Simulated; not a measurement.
**PH4+ (singlet): correlated methods under varied settings at distance P1–H3 = 1.513 Å**

Aim: run PH4+ (singlet) at one geometry under a spread of methods and options, and see what each costs and gives.

Computed with an electronic-structure code, Gaussian basis. Level: the settings change from run to run.

12 further runs of the same task are left out: 10 that didn't finish, 2 set aside as unsound or not needed.

## (1) What is computed

The geometry derives from a PBE0/def2-TZVP stationary point (not a proven minimum). One bond is set to the value named and the two fragments are kept rigid.

5 atoms, charge 1, spin multiplicity 1.

Atoms are counted from 1 here; the program's logs count them from 0.

Bond lengths: P1–H2 1.401 Å, P1–H3 1.513 Å, P1–H4 1.401 Å, P1–H5 1.401 Å. Angles: H2–P1–H3 109.5°, H2–P1–H4 109.5°, H2–P1–H5 109.5°, H3–P1–H4 109.5°, H3–P1–H5 109.5°, H4–P1–H5 109.5°.

## (2) MP2 on RHF/def2-mTZVP

in.yaml

```yaml
crystal:
  periodic: [false, false, false]
  atoms:
    - {symbol: P, position_ang: [0.001873, 0.001862, -0.001868]}
    - {symbol: H, position_ang: [0.809047, 0.812145, 0.806632]}
    - {symbol: H, position_ang: [-0.874171, -0.868993, 0.871817]}
    - {symbol: H, position_ang: [-0.804449, 0.808881, -0.814473]}
    - {symbol: H, position_ang: [0.812002, -0.809262, -0.806561]}
basis:
  gaussian: {orbitals: def2-mTZVP}
total_charge: 1
magnetization: {spin_polarized: false}
correlation: {method: mp2, electrons: valence}
```

Run with:

```sh
$ dft run in.yaml --threads 1 --pin off --events-out ev --progress --plain --max-ram 2393MiB
```

The program printed:

```text
Functional definition: HF
  name "HF"
  cite "Fock, Z. Phys. 61, 126 (1930) doi:10.1007/BF01340294"
  parent pbe
  exchange = exact_x
  correlation = 0
321 factors; integrals over basis functions are off by at most 8.1e-4 eV
mean field evaluation 1: about -9326.5126 eV, gradient 1.3e1 eV
mean field evaluation 2: about -9326.5134 eV, gradient 1.3e1 eV
mean field evaluation 4: about -9327.3658 eV, gradient 1.2e0 eV
mean field evaluation 8: about -9327.3752 eV, gradient 2.4e-6 eV
mean field -9327.37524796 eV, -342.7747180407 hartree, gradient 1.4e-6 eV, S^2 0.000000; 0 other end points of the search recorded, 0 dependent functions left out
5 core orbitals not correlated: weight in the atoms' cores, before any rotation towards them, 1.000 or more for the frozen orbitals, at most 0.000 for the correlated occupied ones
reference -9327.37524796 eV, -342.7747180407 hartree; 4, 4 occupied and 25, 25 virtual orbitals, 321 factors
second order -2.84254473 eV of doubles, -0.00000000 eV of singles
Total energy: -9330.21779270 eV, -342.8791796328 hartree
```

It took 0.15 s on 1 thread of Arm Neoverse V1, shared host.

## (3) CCSD(T) on UHF/cc-pVDZ

Changes to in.yaml since step 2:

```diff
@@ -9,5 +9,6 @@
 basis:
-  gaussian: {orbitals: def2-mTZVP}
+  gaussian: {orbitals: cc-pVDZ}
 total_charge: 1
-magnetization: {spin_polarized: false}
-correlation: {method: mp2, electrons: valence}
+magnetization: {spin_polarized: true, initial_magnetization: 0}
+correlation: {method: ccsd_t, electrons: outside_noble_gas}
+accuracy: high
```

Launched as before.

The program printed, shortened:

```text
Functional definition: HF
  name "HF"
  cite "Fock, Z. Phys. 61, 126 (1930) doi:10.1007/BF01340294"
  parent pbe
[...]
858 factors; integrals over basis functions are off by at most 3.3e-9 eV
[...]
mean field -9327.51372292 eV, -342.7798069016 hartree, gradient 1.1e-8 eV, S^2 0.000000; 0 other end points of the search recorded, 0 dependent functions left out
5 core orbitals not correlated: weight in the atoms' cores, before any rotation towards them, 1.000 or more for the frozen orbitals, at most 0.000 for the correlated occupied ones
reference -9327.51372292 eV, -342.7798069016 hartree; 4, 4 occupied and 29, 29 virtual orbitals, 858 factors
second order -3.52821579 eV of doubles, -0.00000000 eV of singles
cycle   1  -4.13387254 eV  change   -6.1e-1 eV  update   5.3e-2
[...]
cycle  18  -4.35160575 eV  change   1.9e-10 eV  update  4.9e-10
perturbative correction -0.08783525 eV, -0.0032278858 hartree
Total energy: -9331.95316392 eV, -342.9429533489 hartree
```

It took 1.3 s on 1 thread of Arm Neoverse V1, shared host.

From the report: ⟨S²⟩ of the determinant 0.000 (pure singlet: 0.00); correlation -4.4394 eV; T1 0.010; largest double amplitude 0.06.

## (4) CCSDT(Q) on UHF/def2-mTZVP

Changes to in.yaml since step 3:

```diff
@@ -9,6 +9,5 @@
 basis:
-  gaussian: {orbitals: cc-pVDZ}
+  gaussian: {orbitals: def2-mTZVP, fitting: {mean_field: def2-universal-jkfit}}
 total_charge: 1
 magnetization: {spin_polarized: true, initial_magnetization: 0}
-correlation: {method: ccsd_t, electrons: outside_noble_gas}
-accuracy: high
+correlation: {method: ccsdt_q, electrons: outside_noble_gas}
```

Same command.

The program printed, shortened:

```text
Functional definition: HF
  name "HF"
  cite "Fock, Z. Phys. 61, 126 (1930) doi:10.1007/BF01340294"
  parent pbe
[...]
200 factors; integrals over basis functions are off by at most 8.1e-1 eV
[...]
mean field -9327.37557411 eV, -342.7747300264 hartree, gradient 2.8e-6 eV, S^2 0.000000; 0 other end points of the search recorded, 0 dependent functions left out
5 core orbitals not correlated: weight in the atoms' cores, before any rotation towards them, 1.000 or more for the frozen orbitals, at most 0.000 for the correlated occupied ones
reference -9327.37557411 eV, -342.7747300264 hartree; 4, 4 occupied and 25, 25 virtual orbitals, 200 factors
second order -2.82935411 eV of doubles, -0.00000000 eV of singles
cycle   1  -3.33396171 eV  change   -5.0e-1 eV  update   6.0e-2
[...]
cycle  10  -3.66144753 eV  change   -3.5e-7 eV  update   6.4e-7
perturbative correction -0.00098394 eV, -0.0000361593 hartree
Total energy: -9331.03800559 eV, -342.9093219006 hartree
```

It took 7 s on 1 thread of Arm Neoverse V1, shared host.

From the report: ⟨S²⟩ of the determinant 0.000 (pure singlet: 0.00); correlation -3.6624 eV; T1 0.011; largest double amplitude 0.06.

## (5) All runs side by side

| level | correlated | functions | energy (eV) | time |
| --- | --- | --- | --- | --- |
| MP2 on RHF/def2-mTZVP | valence | 34 | -9330.2178 | 0.15 s |
| CCSD(T) on UHF/cc-pVDZ | outside noble gas | 38 | -9331.9532 | 1.3 s |
| CCSDT(Q) on UHF/def2-mTZVP | outside noble gas | 34 | -9331.0380 | 7 s |

## (6) What came out

| quantity | value |
| --- | --- |
| runs | 3 |
| quickest | MP2 on RHF/def2-mTZVP, 0.15 s |
| slowest | CCSDT(Q) on UHF/def2-mTZVP, 7 s |

In words: Total energies in different bases, with other cores or another treatment of relativity can't be set against each other. CCSDT(Q) on UHF/def2-mTZVP took 47 times as long as MP2 on RHF/def2-mTZVP; the jobs differ in more than the method.
